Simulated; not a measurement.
**C6H12: one molecule under many settings**

Aim: run C6H12 under a spread of inputs, and see what each costs and gives.

The runs use an electronic-structure code, Gaussian basis; the settings change from run to run.

### Step 1. The molecule

The structure was relaxed beforehand with PBE0-D4 in a triple-zeta def2 set.

18 atoms, charge 0, spin multiplicity 1.

Atoms are counted from 1 here; the program's logs count them from 0.

Bond lengths: C1–C2 1.514 Å, C1–H7 1.095 Å, C1–H8 1.093 Å, C1–H9 1.093 Å, C2–C3 1.526 Å, C2–C6 1.526 Å, C2–H10 1.099 Å, C3–C4 1.532 Å, C3–H11 1.097 Å, C3–H12 1.093 Å, C4–C5 1.547 Å, C4–H13 1.093 Å, C4–H14 1.092 Å, C5–C6 1.532 Å, C5–H15 1.093 Å, C5–H16 1.092 Å, C6–H17 1.093 Å, C6–H18 1.097 Å. Angles: C2–C1–H7 110.5°, C2–C1–H8 111.5°, C2–C1–H9 111.5°, H7–C1–H8 107.7°, H7–C1–H9 107.7°, H8–C1–H9 107.7°, C1–C2–C3 114.7°, C1–C2–C6 114.7°, C1–C2–H10 109.0°, C3–C2–C6 101.9°, C3–C2–H10 108.1°, C6–C2–H10 108.1°, C2–C3–C4 104.6°, C2–C3–H11 108.5°, C2–C3–H12 113.1°, C4–C3–H11 110.4°, C4–C3–H12 113.1°, H11–C3–H12 107.1° and more.

### Step 2. rPW86-PBE/def2-TZVP

Options: atoms shaken by 0.15 Å, a grid of angular degree 47.

in.yaml

```yaml
crystal:
  periodic: [false, false, false]
  atoms:
    - {symbol: C, position_ang: [0.940065, -1.894983, 0.354360]}
    - {symbol: C, position_ang: [0.428599, -0.620544, 0.392833]}
    - {symbol: C, position_ang: [0.418436, 0.294546, -0.888868]}
    - {symbol: C, position_ang: [-0.199741, 1.438317, -0.754561]}
    - {symbol: C, position_ang: [-1.252136, 1.093144, 0.540373]}
    - {symbol: C, position_ang: [-1.130215, -0.207967, 0.810780]}
    - {symbol: H, position_ang: [0.510308, -2.527684, -0.432746]}
    - {symbol: H, position_ang: [2.077172, -1.934121, -0.235055]}
    - {symbol: H, position_ang: [1.386844, -2.384668, 1.140044]}
    - {symbol: H, position_ang: [1.361232, 0.412397, 0.889077]}
    - {symbol: H, position_ang: [-0.228996, -0.344140, -1.439955]}
    - {symbol: H, position_ang: [1.284094, 0.454705, -1.613792]}
    - {symbol: H, position_ang: [0.025544, 2.450046, -0.522653]}
    - {symbol: H, position_ang: [-0.860110, 1.879971, -1.579396]}
    - {symbol: H, position_ang: [-0.990121, 1.947891, 1.250906]}
    - {symbol: H, position_ang: [-2.224795, 1.325203, 0.394667]}
    - {symbol: H, position_ang: [-0.541210, -0.108901, 2.134689]}
    - {symbol: H, position_ang: [-1.314647, -0.923100, 0.493076]}
basis:
  gaussian: {orbitals: def2-TZVP, final_grid: {core_spheres: 20, valence_spheres: 16, degree: 47}}
hamiltonian: {xc: {name: rPW86-PBE}}
```

Launch:

```console
> dft run in.yaml --threads 2 --pin off --events-out ev --progress --plain --max-ram 20480MiB --backend cpu
```

Log:

```text
Functional definition: rPW86-PBE
  name "rPW86-PBE"
  cite "Murray, Lee & Langreth, J. Chem. Theory Comput. 5, 2754 (2009) doi:10.1021/ct900365q"
  cite "Perdew, Burke & Ernzerhof, Phys. Rev. Lett. 77, 3865 (1996) doi:10.1103/PhysRevLett.77.3865"
  parent pbe
  exchange = rpw86_x
  correlation = pbe_c
1608 factors; their error is unknown
mean field evaluation 1: about -6390.6220 eV, gradient 1.2e2 eV
mean field evaluation 2: about -6251.0647 eV, gradient 2.5e2 eV
mean field evaluation 4: about -6422.5763 eV, gradient 2.9e1 eV
mean field evaluation 8: about -6424.4902 eV, gradient 2.8e-1 eV
mean field evaluation 16: about -6424.4348 eV, gradient 1.5e-3 eV
mean field -6424.43482633 eV, -236.0936252293 hartree, gradient 6.6e-5 eV, S^2 0.000000; 0 other end points of the search recorded, 0 dependent functions left out
reference -6424.43495394 eV, -236.0936299188 hartree; 24, 24 occupied and 234, 234 virtual orbitals, 1608 factors
Total energy: -6424.43495394 eV, -236.0936299188 hartree
```

Wall time 7 s (2 threads of AMD EPYC 7R13, shared host); peak memory 0.41 GiB.

### Step 3. PBE0-DH/x2c-TZVPPall

Options: high accuracy.

in.yaml

```yaml
crystal:
  periodic: [false, false, false]
  atoms:
    - {symbol: C, position_ang: [1.206583, -1.782409, 0.206096]}
    - {symbol: C, position_ang: [0.652947, -0.373959, 0.264331]}
    - {symbol: C, position_ang: [0.402102, 0.268921, -1.096787]}
    - {symbol: C, position_ang: [-0.489803, 1.477133, -0.795533]}
    - {symbol: C, position_ang: [-1.227813, 1.131000, 0.519428]}
    - {symbol: C, position_ang: [-0.717292, -0.255440, 0.926006]}
    - {symbol: H, position_ang: [0.524882, -2.440771, -0.341883]}
    - {symbol: H, position_ang: [2.175389, -1.811845, -0.299538]}
    - {symbol: H, position_ang: [1.341327, -2.201941, 1.206578]}
    - {symbol: H, position_ang: [1.356273, 0.263654, 0.818371]}
    - {symbol: H, position_ang: [-0.131304, -0.450727, -1.729532]}
    - {symbol: H, position_ang: [1.322836, 0.536363, -1.621158]}
    - {symbol: H, position_ang: [0.120193, 2.374067, -0.662214]}
    - {symbol: H, position_ang: [-1.179599, 1.689708, -1.614624]}
    - {symbol: H, position_ang: [-0.989711, 1.865813, 1.292420]}
    - {symbol: H, position_ang: [-2.313024, 1.145978, 0.400992]}
    - {symbol: H, position_ang: [-0.684058, -0.398848, 2.008836]}
    - {symbol: H, position_ang: [-1.369937, -1.036709, 0.518212]}
basis:
  gaussian: {orbitals: x2c-TZVPPall}
hamiltonian: {xc: {name: PBE0-DH}}
accuracy: high
output: {forces: true}
```

Launch:

```console
> dft run in.yaml --threads 2 --pin off --events-out ev --progress --plain --max-ram 20480MiB --backend cuda --devices 0, --max-vram 18GiB
```

Log, cut to the lines that bear on the results:

```text
Functional definition: PBE0-DH
  name "PBE0-DH"
  cite "Brémond & Adamo, J. Chem. Phys. 135, 024106 (2011) doi:10.1063/1.3604569"
  cite "Perdew, Burke & Ernzerhof, Phys. Rev. Lett. 77, 3865 (1996) doi:10.1103/PhysRevLett.77.3865"
[...]
6450 factors; integrals over basis functions are off by at most 4.6e-8 eV
[...]
mean field -6411.37974828 eV, -235.6138599599 hartree, gradient 9.4e-8 eV, S^2 0.000000; 0 other end points of the search recorded, 0 dependent functions left out
6 core orbitals not correlated: weight in the atoms' cores, before any rotation towards them, 1.000 or more for the frozen orbitals, at most 0.000 for the correlated occupied ones
reference -6411.37975053 eV, -235.6138600426 hartree; 18, 18 occupied and 330, 330 virtual orbitals, 6450 factors
second order -34.55115941 eV of doubles, -0.00000000 eV of singles
[...]
Atom 8 at     1.341327    -2.201941     1.206578 Å, force    -0.020151     0.061231    -0.133580 eV/Å
Atom 9 at     1.356273     0.263654     0.818371 Å, force    -0.100942    -0.086014    -0.078125 eV/Å
Atom 10 at    -0.131304    -0.450727    -1.729532 Å, force     0.063525     0.096169     0.091978 eV/Å
Atom 11 at     1.322836     0.536363    -1.621158 Å, force    -0.122783    -0.030837     0.075133 eV/Å
Atom 12 at     0.120193     2.374067    -0.662214 Å, force    -0.079366    -0.127748    -0.011807 eV/Å
Atom 13 at    -1.179599     1.689708    -1.614624 Å, force     0.090615    -0.035770     0.113380 eV/Å
Atom 14 at    -0.989711     1.865813     1.292420 Å, force    -0.023949    -0.103409    -0.107069 eV/Å
Atom 15 at    -2.313024     1.145978     0.400992 Å, force     0.149014    -0.006744     0.010126 eV/Å
Atom 16 at    -0.684058    -0.398848     2.008836 Å, force    -0.001324     0.025462    -0.145005 eV/Å
Atom 17 at    -1.369937    -1.036709     0.518212 Å, force     0.088821     0.108732     0.044768 eV/Å
Dipole moment:     0.012246     0.011535     0.009630 e Å
```

Run time: 19 s. Hardware: 1 × H100 (card shared with other runs) with 2 threads of AMD EPYC 7R13, shared host; peak host memory 4.6 GiB.

Largest force 0.154 eV/Å, dipole 0.09 D.

### Step 4. PBE-QIDH/cc-pVTZ

Options: charge +1, multiplicity 2, atoms shaken by 0.15 Å.

in.yaml

```yaml
crystal:
  periodic: [false, false, false]
  atoms:
    - {symbol: C, position_ang: [1.118381, -1.558122, 0.496833]}
    - {symbol: C, position_ang: [0.681199, -0.295003, 0.133803]}
    - {symbol: C, position_ang: [0.652767, 0.249279, -0.987802]}
    - {symbol: C, position_ang: [-0.547381, 1.402423, -0.958761]}
    - {symbol: C, position_ang: [-1.148906, 1.309169, 0.428933]}
    - {symbol: C, position_ang: [-0.690526, -0.473727, 0.998856]}
    - {symbol: H, position_ang: [0.326505, -2.722807, -0.253554]}
    - {symbol: H, position_ang: [2.313890, -2.122298, -0.382324]}
    - {symbol: H, position_ang: [1.285900, -1.905334, 1.258021]}
    - {symbol: H, position_ang: [1.506436, 0.329500, 0.793416]}
    - {symbol: H, position_ang: [-0.314317, -0.715140, -1.985073]}
    - {symbol: H, position_ang: [1.497567, 0.510687, -1.552234]}
    - {symbol: H, position_ang: [-0.040791, 2.455309, -0.718850]}
    - {symbol: H, position_ang: [-1.392382, 1.407283, -1.416632]}
    - {symbol: H, position_ang: [-0.870014, 1.624992, 1.382159]}
    - {symbol: H, position_ang: [-2.561922, 1.119868, 0.403742]}
    - {symbol: H, position_ang: [-0.875954, -0.538036, 2.054413]}
    - {symbol: H, position_ang: [-1.367158, -0.909321, 0.242970]}
basis:
  gaussian: {orbitals: cc-pVTZ}
total_charge: 1
magnetization: {spin_polarized: true, initial_magnetization: 1}
hamiltonian: {xc: {name: PBE-QIDH}}
```

Launched as before.

Log, cut to the lines that bear on the results:

```text
Functional definition: PBE-QIDH
  name "PBE-QIDH"
  cite "Brémond, Sancho-García, Pérez-Jiménez & Adamo, J. Chem. Phys. 141, 031101 (2014) doi:10.1063/1.4890314"
  cite "Perdew, Burke & Ernzerhof, Phys. Rev. Lett. 77, 3865 (1996) doi:10.1103/PhysRevLett.77.3865"
[...]
1944 factors; integrals over basis functions are off by at most 1.1e-3 eV
[...]
mean field -6377.64948620 eV, -234.3742956919 hartree, gradient 6.9e-6 eV, S^2 0.835609; 4 other end points of the search recorded, 0 dependent functions left out
6 core orbitals not correlated: weight in the atoms' cores, before any rotation towards them, 1.000 or more for the frozen orbitals, at most 0.000 for the correlated occupied ones
reference -6377.64950064 eV, -234.3742962225 hartree; 18, 17 occupied and 324, 325 virtual orbitals, 1944 factors
second order -32.71460152 eV of doubles, -0.00000000 eV of singles
Total energy: -6388.55436781 eV, -234.7750426995 hartree
```

Run time: 18 s. Hardware: 1 × H100 (card shared with other runs) with 2 threads of AMD EPYC 7R13, shared host; peak host memory 1.6 GiB.

⟨S²⟩ 0.836.

### Step 5. BLYP/6-31G*

This run has unrestricted orbitals, D3(BJ) with three-body dispersion, high accuracy.

in.yaml

```yaml
crystal:
  periodic: [false, false, false]
  atoms:
    - {symbol: C, position_ang: [1.206583, -1.782409, 0.206096]}
    - {symbol: C, position_ang: [0.652947, -0.373959, 0.264331]}
    - {symbol: C, position_ang: [0.402102, 0.268921, -1.096787]}
    - {symbol: C, position_ang: [-0.489803, 1.477133, -0.795533]}
    - {symbol: C, position_ang: [-1.227813, 1.131000, 0.519428]}
    - {symbol: C, position_ang: [-0.717292, -0.255440, 0.926006]}
    - {symbol: H, position_ang: [0.524882, -2.440771, -0.341883]}
    - {symbol: H, position_ang: [2.175389, -1.811845, -0.299538]}
    - {symbol: H, position_ang: [1.341327, -2.201941, 1.206578]}
    - {symbol: H, position_ang: [1.356273, 0.263654, 0.818371]}
    - {symbol: H, position_ang: [-0.131304, -0.450727, -1.729532]}
    - {symbol: H, position_ang: [1.322836, 0.536363, -1.621158]}
    - {symbol: H, position_ang: [0.120193, 2.374067, -0.662214]}
    - {symbol: H, position_ang: [-1.179599, 1.689708, -1.614624]}
    - {symbol: H, position_ang: [-0.989711, 1.865813, 1.292420]}
    - {symbol: H, position_ang: [-2.313024, 1.145978, 0.400992]}
    - {symbol: H, position_ang: [-0.684058, -0.398848, 2.008836]}
    - {symbol: H, position_ang: [-1.369937, -1.036709, 0.518212]}
basis:
  gaussian: {orbitals: "6-31G*"}
magnetization: {spin_polarized: true, initial_magnetization: 0}
hamiltonian: {xc: {name: BLYP}, dispersion: d3bjatm}
accuracy: high
output: {forces: true}
```

Launch:

```console
> dft run in.yaml --threads 2 --pin off --events-out ev --progress --plain --max-ram 20480MiB --backend cpu
```

Log, cut to the lines that bear on the results:

```text
Functional definition: BLYP
  name "BLYP"
  cite "Becke, Phys. Rev. A 38, 3098 (1988) doi:10.1103/PhysRevA.38.3098"
  cite "Lee, Yang & Parr, Phys. Rev. B 37, 785 (1988) doi:10.1103/PhysRevB.37.785"
[...]
2916 factors; integrals over basis functions are off by at most 3.4e-9 eV
[...]
mean field -6413.79445554 eV, -235.7025988152 hartree, gradient 2.3e-8 eV, S^2 0.000000; 0 other end points of the search recorded, 0 dependent functions left out
[...]
reference -6413.79451286 eV, -235.7026009216 hartree; 24, 24 occupied and 90, 90 virtual orbitals, 2916 factors
Total energy: -6414.63752160 eV, -235.7335809215 hartree
Atom 0 at     1.206583    -1.782409     0.206096 Å, force     0.110221    -0.197109     0.009791 eV/Å
Atom 1 at     0.652947    -0.373959     0.264331 Å, force     0.239496     0.007425     0.134382 eV/Å
[...]
Atom 8 at     1.341327    -2.201941     1.206578 Å, force     0.049459    -0.156830     0.318011 eV/Å
Atom 9 at     1.356273     0.263654     0.818371 Å, force     0.224914     0.189189     0.173555 eV/Å
Atom 10 at    -0.131304    -0.450727    -1.729532 Å, force    -0.153614    -0.213050    -0.216425 eV/Å
Atom 11 at     1.322836     0.536363    -1.621158 Å, force     0.291114     0.064522    -0.185952 eV/Å
Atom 12 at     0.120193     2.374067    -0.662214 Å, force     0.188579     0.297238     0.029407 eV/Å
Atom 13 at    -1.179599     1.689708    -1.614624 Å, force    -0.211986     0.089858    -0.272036 eV/Å
Atom 14 at    -0.989711     1.865813     1.292420 Å, force     0.059578     0.240795     0.251777 eV/Å
Atom 15 at    -2.313024     1.145978     0.400992 Å, force    -0.355349     0.018864    -0.018363 eV/Å
Atom 16 at    -0.684058    -0.398848     2.008836 Å, force    -0.001380    -0.071158     0.343972 eV/Å
Atom 17 at    -1.369937    -1.036709     0.518212 Å, force    -0.214248    -0.243217    -0.104157 eV/Å
Dipole moment:     0.007793     0.012862     0.007701 e Å
```

Wall time 11 s (2 threads of AMD EPYC 7R13, shared host); peak memory 0.53 GiB.

Largest force 0.371 eV/Å, dipole 0.08 D, ⟨S²⟩ 0.000.

[end of part 1 of 2]
